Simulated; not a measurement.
# AlCP (triplet): B2PLYP, RPA-PBE over vertical spin and charge gaps, cc-pVTZ

Aim: run AlCP (triplet) with these functionals over vertical spin and charge gaps, and hold them against the top wave-function level at the same points.

Computed with an electronic-structure code, Gaussian basis. Level: cc-pVTZ, all electrons in the functionals, frozen cores in the correlation of double hybrids and RPA.

Plan: B2PLYP, RPA-PBE, at charge 0, triplet; charge 0, singlet; charge 0, quintet; charge 1, doublet; charge 1, quartet.

6 further runs of the same task are left out: 2 for a known fault of the program, 4 set aside as unsound or not needed.

## 1. The system

The geometry is a PBE0/def2-TZVP stationary point (not a proven minimum).

3 atoms, charge 0, spin multiplicity 3.

Atoms are counted from 1 here; the program's logs count them from 0.

Bond lengths: Al1–C2 1.848 Å, C2–P3 1.569 Å. Angles: Al1–C2–P3 180.0°.

No dispersion term is added.

The geometry shown and the zero of energy belong to the point charge 0, triplet. The yardstick, UCCSD(T), and other wave-function levels (R restricted, U unrestricted, valence and pair active spaces) come from earlier runs.

## 2. B2PLYP, charge 0, triplet

The input, in.yaml:

```yaml
crystal:
  periodic: [false, false, false]
  atoms:
    - {symbol: Al, position_ang: [0.000000, 0.000000, 1.754767]}
    - {symbol: C, position_ang: [0.000000, 0.000000, -0.092933]}
    - {symbol: P, position_ang: [0.000000, 0.000000, -1.661833]}
basis:
  gaussian: {orbitals: cc-pVTZ}
magnetization: {spin_polarized: true, initial_magnetization: 2}
hamiltonian: {xc: {name: B2PLYP}}
correlation: {electrons: outside_noble_gas}
```

The run is started by

```
$ dft run in.yaml --threads 2 --pin off --events-out ev --progress --plain --max-ram 16896MiB --backend cuda --devices 0, --max-vram 18GiB
```

Standard output:

```text
Functional definition: B2PLYP
  name "B2PLYP"
  cite "Grimme, J. Chem. Phys. 124, 034108 (2006) doi:10.1063/1.2148954"
  cite "Becke, Phys. Rev. A 38, 3098 (1988) doi:10.1103/PhysRevA.38.3098"
  cite "Lee, Yang & Parr, Phys. Rev. B 37, 785 (1988) doi:10.1103/PhysRevB.37.785"
  parameter a = 0.53
  parameter c = 0.27
  exchange = (1 - a)*b88_x + a*exact_x
  correlation = (1 - c)*lyp_c + c*(mp2_os + mp2_ss)
599 factors; integrals over basis functions are off by at most 1.1e-3 eV
mean field evaluation 1: about -16901.1280 eV, gradient 3.7e1 eV
mean field evaluation 2: about -16901.3204 eV, gradient 3.6e1 eV
mean field evaluation 4: about -16908.5976 eV, gradient 5.4e0 eV
mean field evaluation 8: about -16909.0999 eV, gradient 8.4e-1 eV
mean field evaluation 16: about -16909.1638 eV, gradient 2.6e-2 eV
mean field evaluation 32: about -16909.1640 eV, gradient 3.1e-5 eV
mean field evaluation 64: about -16889.8892 eV, gradient 2.2e1 eV
mean field -16909.16397403 eV, -621.4003146025 hartree, gradient 9.8e-6 eV, S^2 2.043039; 4 other end points of the search recorded, 0 dependent functions left out
11 core orbitals not correlated: weight in the atoms' cores, before any rotation towards them, 1.000 or more for the frozen orbitals, at most 0.000 for the correlated occupied ones
reference -16909.16409875 eV, -621.4003191860 hartree; 7, 5 occupied and 80, 82 virtual orbitals, 599 factors
second order -11.36681116 eV of doubles, -0.00000000 eV of singles
Total energy: -16912.23313776 eV, -621.5131042894 hartree
```

Wall time 2.1 s (1 × H100 (card shared with other runs) with 2 threads of AMD EPYC 7R13, shared host); peak host memory 0.8 GiB.

From the report: ⟨S²⟩ of the determinant 2.043 (pure triplet: 2.00).

## 3. B2PLYP, charge 0, singlet

in.yaml, as its differences from that of step 2:

```diff
@@ -8,3 +8,3 @@
   gaussian: {orbitals: cc-pVTZ}
-magnetization: {spin_polarized: true, initial_magnetization: 2}
+magnetization: {spin_polarized: true, initial_magnetization: 0}
 hamiltonian: {xc: {name: B2PLYP}}
```

The run is started by

```
$ dft run in.yaml --threads 1 --pin off --events-out ev --progress --plain --max-ram 2816MiB --backend cpu
```

Standard output (excerpt; [...] marks lines left out):

```text
Functional definition: B2PLYP
  name "B2PLYP"
  cite "Grimme, J. Chem. Phys. 124, 034108 (2006) doi:10.1063/1.2148954"
  cite "Becke, Phys. Rev. A 38, 3098 (1988) doi:10.1103/PhysRevA.38.3098"
  cite "Lee, Yang & Parr, Phys. Rev. B 37, 785 (1988) doi:10.1103/PhysRevB.37.785"
[...]
599 factors; integrals over basis functions are off by at most 1.1e-3 eV
[...]
mean field -16910.90730548 eV, -621.4643808516 hartree, gradient 2.2e-6 eV, S^2 0.000000; 6 other end points of the search recorded, 0 dependent functions left out
11 core orbitals not correlated: weight in the atoms' cores, before any rotation towards them, 1.000 or more for the frozen orbitals, at most 0.000 for the correlated occupied ones
reference -16910.90742774 eV, -621.4643853448 hartree; 6, 6 occupied and 81, 81 virtual orbitals, 599 factors
second order -12.05385490 eV of doubles, -0.00000000 eV of singles
Total energy: -16914.16196857 eV, -621.5839875140 hartree
```

Run time: 8 s. Hardware: 1 thread of AMD EPYC 7R13, shared host.

From the report: ⟨S²⟩ of the determinant 0.000 (pure singlet: 0.00).

From charge 0, triplet: -186.1 kJ/mol.

## 4. B2PLYP, charge 0, quintet

in.yaml, as its differences from that of step 3:

```diff
@@ -8,3 +8,3 @@
   gaussian: {orbitals: cc-pVTZ}
-magnetization: {spin_polarized: true, initial_magnetization: 0}
+magnetization: {spin_polarized: true, initial_magnetization: 4}
 hamiltonian: {xc: {name: B2PLYP}}
```

The run is started by

```
$ dft run in.yaml --threads 2 --pin off --events-out ev --progress --plain --max-ram 16896MiB --backend cuda --devices 0, --max-vram 18GiB
```

Standard output (excerpt; [...] marks lines left out):

```text
Functional definition: B2PLYP
  name "B2PLYP"
  cite "Grimme, J. Chem. Phys. 124, 034108 (2006) doi:10.1063/1.2148954"
  cite "Becke, Phys. Rev. A 38, 3098 (1988) doi:10.1103/PhysRevA.38.3098"
  cite "Lee, Yang & Parr, Phys. Rev. B 37, 785 (1988) doi:10.1103/PhysRevB.37.785"
[...]
599 factors; integrals over basis functions are off by at most 1.1e-3 eV
[...]
mean field -16906.62137259 eV, -621.3068757232 hartree, gradient 4.9e-6 eV, S^2 6.032760; 6 other end points of the search recorded, 0 dependent functions left out
11 core orbitals not correlated: weight in the atoms' cores, before any rotation towards them, 1.000 or more for the frozen orbitals, at most 0.000 for the correlated occupied ones
reference -16906.62149977 eV, -621.3068803969 hartree; 8, 4 occupied and 79, 83 virtual orbitals, 599 factors
second order -9.70413780 eV of doubles, -0.00000000 eV of singles
Total energy: -16909.24161698 eV, -621.4031679282 hartree
```

Wall time 2.6 s (1 × H100 (card shared with other runs) with 2 threads of AMD EPYC 7R13, shared host); peak host memory 0.8 GiB.

From the report: ⟨S²⟩ of the determinant 6.033 (pure quintet: 6.00).

From charge 0, triplet: +288.6 kJ/mol.

## 5. B2PLYP, charge 1, doublet

in.yaml, as its differences from that of step 4:

```diff
@@ -8,3 +8,4 @@
   gaussian: {orbitals: cc-pVTZ}
-magnetization: {spin_polarized: true, initial_magnetization: 4}
+total_charge: 1
+magnetization: {spin_polarized: true, initial_magnetization: 1}
 hamiltonian: {xc: {name: B2PLYP}}
```

The command is unchanged.

Standard output (excerpt; [...] marks lines left out):

```text
Functional definition: B2PLYP
  name "B2PLYP"
  cite "Grimme, J. Chem. Phys. 124, 034108 (2006) doi:10.1063/1.2148954"
  cite "Becke, Phys. Rev. A 38, 3098 (1988) doi:10.1103/PhysRevA.38.3098"
  cite "Lee, Yang & Parr, Phys. Rev. B 37, 785 (1988) doi:10.1103/PhysRevB.37.785"
[...]
599 factors; integrals over basis functions are off by at most 1.1e-3 eV
[...]
mean field -16903.15744353 eV, -621.1795786782 hartree, gradient 7.7e-6 eV, S^2 0.774356; 8 other end points of the search recorded, 0 dependent functions left out
11 core orbitals not correlated: weight in the atoms' cores, before any rotation towards them, 1.000 or more for the frozen orbitals, at most 0.000 for the correlated occupied ones
reference -16903.15757074 eV, -621.1795833531 hartree; 6, 5 occupied and 81, 82 virtual orbitals, 599 factors
second order -11.05254335 eV of doubles, -0.00000000 eV of singles
Total energy: -16906.14175745 eV, -621.2892501918 hartree
```

Wall time 5.5 s (1 × H100 (card shared with other runs) with 2 threads of AMD EPYC 7R13, shared host); peak host memory 0.79 GiB.

From the report: ⟨S²⟩ of the determinant 0.774 (pure doublet: 0.75).

From charge 0, triplet: +587.7 kJ/mol.

## 6. B2PLYP, charge 1, quartet

in.yaml, as its differences from that of step 5:

```diff
@@ -9,3 +9,3 @@
 total_charge: 1
-magnetization: {spin_polarized: true, initial_magnetization: 1}
+magnetization: {spin_polarized: true, initial_magnetization: 3}
 hamiltonian: {xc: {name: B2PLYP}}
```

The command is unchanged.

Standard output (excerpt; [...] marks lines left out):

```text
Functional definition: B2PLYP
  name "B2PLYP"
  cite "Grimme, J. Chem. Phys. 124, 034108 (2006) doi:10.1063/1.2148954"
  cite "Becke, Phys. Rev. A 38, 3098 (1988) doi:10.1103/PhysRevA.38.3098"
  cite "Lee, Yang & Parr, Phys. Rev. B 37, 785 (1988) doi:10.1103/PhysRevB.37.785"
[...]
599 factors; integrals over basis functions are off by at most 1.1e-3 eV
[...]
mean field -16900.58844190 eV, -621.0851696095 hartree, gradient 1.8e-6 eV, S^2 3.765396; 8 other end points of the search recorded, 0 dependent functions left out
11 core orbitals not correlated: weight in the atoms' cores, before any rotation towards them, 1.000 or more for the frozen orbitals, at most 0.000 for the correlated occupied ones
reference -16900.58857033 eV, -621.0851743291 hartree; 7, 4 occupied and 80, 83 virtual orbitals, 599 factors
second order -8.95757347 eV of doubles, -0.00000000 eV of singles
Total energy: -16903.00711516 eV, -621.1740542125 hartree
```

Run time: 9 s. Hardware: 1 × H100 (card shared with other runs) with 2 threads of AMD EPYC 7R13, shared host; peak host memory 0.8 GiB.

From the report: ⟨S²⟩ of the determinant 3.765 (pure quartet: 3.75).

From charge 0, triplet: +890.2 kJ/mol.

## 7. RPA-PBE, charge 0, triplet

The input, in.yaml:

```yaml
crystal:
  periodic: [false, false, false]
  atoms:
    - {symbol: Al, position_ang: [0.000000, 0.000000, 1.754767]}
    - {symbol: C, position_ang: [0.000000, 0.000000, -0.092933]}
    - {symbol: P, position_ang: [0.000000, 0.000000, -1.661833]}
basis:
  gaussian: {orbitals: cc-pVTZ}
magnetization: {spin_polarized: true, initial_magnetization: 2}
hamiltonian: {xc: {name: PBE}}
correlation: {method: rpa, electrons: outside_noble_gas}
```

Same command.

Standard output (excerpt; [...] marks lines left out):

```text
Functional definition: PBE
  name "PBE"
  cite "Perdew, Burke & Ernzerhof, Phys. Rev. Lett. 77, 3865 (1996) doi:10.1103/PhysRevLett.77.3865"
  parent pbe
[...]
599 factors; integrals over basis functions are off by at most 1.1e-3 eV
[...]
mean field -16910.38378572 eV, -621.4451418556 hartree, gradient 3.1e-6 eV, S^2 2.006444; 6 other end points of the search recorded, 0 dependent functions left out
11 core orbitals not correlated: weight in the atoms' cores, before any rotation towards them, 1.000 or more for the frozen orbitals, at most 0.000 for the correlated occupied ones
reference -16882.05126318 eV, -620.4039408565 hartree; 7, 5 occupied and 80, 82 virtual orbitals, 599 factors
Total energy: -16897.39790642 eV, -620.9679195933 hartree
```

Wall time 3.5 s (1 × H100 (card shared with other runs) with 2 threads of AMD EPYC 7R13, shared host); peak host memory 0.89 GiB.

From the report: ⟨S²⟩ of the determinant 2.006 (pure triplet: 2.00).

## 8. RPA-PBE, charge 0, singlet

in.yaml, as its differences from that of step 7:

```diff
@@ -8,3 +8,3 @@
   gaussian: {orbitals: cc-pVTZ}
-magnetization: {spin_polarized: true, initial_magnetization: 2}
+magnetization: {spin_polarized: true, initial_magnetization: 0}
 hamiltonian: {xc: {name: PBE}}
```

The run is started by

```
$ dft run in.yaml --threads 1 --pin off --events-out ev --progress --plain --max-ram 2816MiB --backend cpu
```

Standard output (excerpt; [...] marks lines left out):

```text
Functional definition: PBE
  name "PBE"
  cite "Perdew, Burke & Ernzerhof, Phys. Rev. Lett. 77, 3865 (1996) doi:10.1103/PhysRevLett.77.3865"
  parent pbe
[...]
599 factors; integrals over basis functions are off by at most 1.1e-3 eV
[...]
mean field -16911.96341729 eV, -621.5031922450 hartree, gradient 5.2e-7 eV, S^2 0.000000; 5 other end points of the search recorded, 0 dependent functions left out
11 core orbitals not correlated: weight in the atoms' cores, before any rotation towards them, 1.000 or more for the frozen orbitals, at most 0.000 for the correlated occupied ones
reference -16883.67009425 eV, -620.4634318011 hartree; 6, 6 occupied and 81, 81 virtual orbitals, 599 factors
Total energy: -16899.34822711 eV, -621.0395925568 hartree
```

Wall time 7.5 s (1 thread of AMD EPYC 7R13, shared host).

From the report: ⟨S²⟩ of the determinant 0.000 (pure singlet: 0.00).

From charge 0, triplet: -188.2 kJ/mol.

## 9. RPA-PBE, charge 0, quintet

in.yaml, as its differences from that of step 8:

```diff
@@ -8,3 +8,3 @@
   gaussian: {orbitals: cc-pVTZ}
-magnetization: {spin_polarized: true, initial_magnetization: 0}
+magnetization: {spin_polarized: true, initial_magnetization: 4}
 hamiltonian: {xc: {name: PBE}}
```

The run is started by

```
$ dft run in.yaml --threads 2 --pin off --events-out ev --progress --plain --max-ram 16896MiB --backend cuda --devices 0, --max-vram 18GiB
```

Standard output (excerpt; [...] marks lines left out):

```text
Functional definition: PBE
  name "PBE"
  cite "Perdew, Burke & Ernzerhof, Phys. Rev. Lett. 77, 3865 (1996) doi:10.1103/PhysRevLett.77.3865"
  parent pbe
[...]
599 factors; integrals over basis functions are off by at most 1.1e-3 eV
[...]
mean field -16907.58987971 eV, -621.3424677035 hartree, gradient 6.3e-6 eV, S^2 6.007078; 6 other end points of the search recorded, 0 dependent functions left out
11 core orbitals not correlated: weight in the atoms' cores, before any rotation towards them, 1.000 or more for the frozen orbitals, at most 0.000 for the correlated occupied ones
reference -16880.12869878 eV, -620.3332879180 hartree; 8, 4 occupied and 79, 83 virtual orbitals, 599 factors
Total energy: -16894.52073099 eV, -620.8621853465 hartree
```

Run time: 4.3 s. Hardware: 1 × H100 (card shared with other runs) with 2 threads of AMD EPYC 7R13, shared host; peak host memory 0.88 GiB.

From the report: ⟨S²⟩ of the determinant 6.007 (pure quintet: 6.00).

From charge 0, triplet: +277.6 kJ/mol.

## 10. RPA-PBE, charge 1, doublet

in.yaml, as its differences from that of step 9:

```diff
@@ -8,3 +8,4 @@
   gaussian: {orbitals: cc-pVTZ}
-magnetization: {spin_polarized: true, initial_magnetization: 4}
+total_charge: 1
+magnetization: {spin_polarized: true, initial_magnetization: 1}
 hamiltonian: {xc: {name: PBE}}
```

Launched as before.

Standard output (excerpt; [...] marks lines left out):

```text
Functional definition: PBE
  name "PBE"
  cite "Perdew, Burke & Ernzerhof, Phys. Rev. Lett. 77, 3865 (1996) doi:10.1103/PhysRevLett.77.3865"
  parent pbe
[...]
599 factors; integrals over basis functions are off by at most 1.1e-3 eV
[...]
mean field -16904.02175503 eV, -621.2113415398 hartree, gradient 3.1e-6 eV, S^2 0.754452; 5 other end points of the search recorded, 0 dependent functions left out
11 core orbitals not correlated: weight in the atoms' cores, before any rotation towards them, 1.000 or more for the frozen orbitals, at most 0.000 for the correlated occupied ones
reference -16876.38662563 eV, -620.1957692662 hartree; 6, 5 occupied and 81, 82 virtual orbitals, 599 factors
Total energy: -16890.95957025 eV, -620.7313151033 hartree
```

Run time: 3.9 s. Hardware: 1 × H100 (card shared with other runs) with 2 threads of AMD EPYC 7R13, shared host; peak host memory 0.9 GiB.

From the report: ⟨S²⟩ of the determinant 0.754 (pure doublet: 0.75).

From charge 0, triplet: +621.2 kJ/mol.

## 11. RPA-PBE, charge 1, quartet

in.yaml, as its differences from that of step 10:

```diff
@@ -9,3 +9,3 @@
 total_charge: 1
-magnetization: {spin_polarized: true, initial_magnetization: 1}
+magnetization: {spin_polarized: true, initial_magnetization: 3}
 hamiltonian: {xc: {name: PBE}}
```

Launched as before.

Standard output (excerpt; [...] marks lines left out):

```text
Functional definition: PBE
  name "PBE"
  cite "Perdew, Burke & Ernzerhof, Phys. Rev. Lett. 77, 3865 (1996) doi:10.1103/PhysRevLett.77.3865"
  parent pbe
[...]
599 factors; integrals over basis functions are off by at most 1.1e-3 eV
[...]
mean field -16901.06949466 eV, -621.1028479723 hartree, gradient 1.8e-6 eV, S^2 3.756872; 10 other end points of the search recorded, 0 dependent functions left out
11 core orbitals not correlated: weight in the atoms' cores, before any rotation towards them, 1.000 or more for the frozen orbitals, at most 0.000 for the correlated occupied ones
reference -16874.48311934 eV, -620.1258167002 hartree; 7, 4 occupied and 80, 83 virtual orbitals, 599 factors
Total energy: -16887.93087559 eV, -620.6200126272 hartree
```

It took 4.8 s on 1 × H100 (card shared with other runs) with 2 threads of AMD EPYC 7R13, shared host; peak host memory 0.88 GiB.

From the report: ⟨S²⟩ of the determinant 3.757 (pure quartet: 3.75).

From charge 0, triplet: +913.4 kJ/mol.

## 12. The comparison

No level is safe as a reference over these points; UCCSD(T) serves as a yardstick only. It comes from earlier runs at the same points. Energies in kJ/mol, counted from charge 0, triplet; blanks weren't run or aren't comparable.

| level | triplet to singlet | triplet to quintet | ionisation to the doublet cation | ionisation to the quartet cation |
| --- | --- | --- | --- | --- |
| UCCSD(T) | -187.5 | 284.3 | 596.3 | 894.0 |
| B2PLYP | -186.1 | 288.6 | 587.7 | 890.2 |
| RPA-PBE | -188.2 | 277.6 | 621.2 | 913.4 |

Largest miss and mean time a point (UCCSD(T) took 9.1 s a point; shared hosts):

| level | largest miss (kJ/mol) | where | time a point |
| --- | --- | --- | --- |
| B2PLYP | -8.5 | ionisation to the doublet cation | 5.4 s |
| RPA-PBE | +24.9 | ionisation to the doublet cation | 4.8 s |

## 13. Outcome

| quantity | value |
| --- | --- |
| triplet to singlet, UCCSD(T) | -187.5 kJ/mol |
| triplet to quintet, UCCSD(T) | 284.3 kJ/mol |
| ionisation to the doublet cation, UCCSD(T) | 596.3 kJ/mol |
| ionisation to the quartet cation, UCCSD(T) | 894.0 kJ/mol |
| largest miss, B2PLYP | -8.5 kJ/mol (ionisation to the doublet cation) |
| largest miss, RPA-PBE | +24.9 kJ/mol (ionisation to the doublet cation) |

What this shows: Of the functionals, B2PLYP keep the smallest largest miss at the points compared (at most 8.5 kJ/mol) and RPA-PBE strays most (24.9 kJ/mol, at ionisation to the doublet cation). Functionals and the yardstick converge differently with the basis, so part of each miss in cc-pVTZ is the basis. The yardstick itself may be off where one determinant is a poor start.
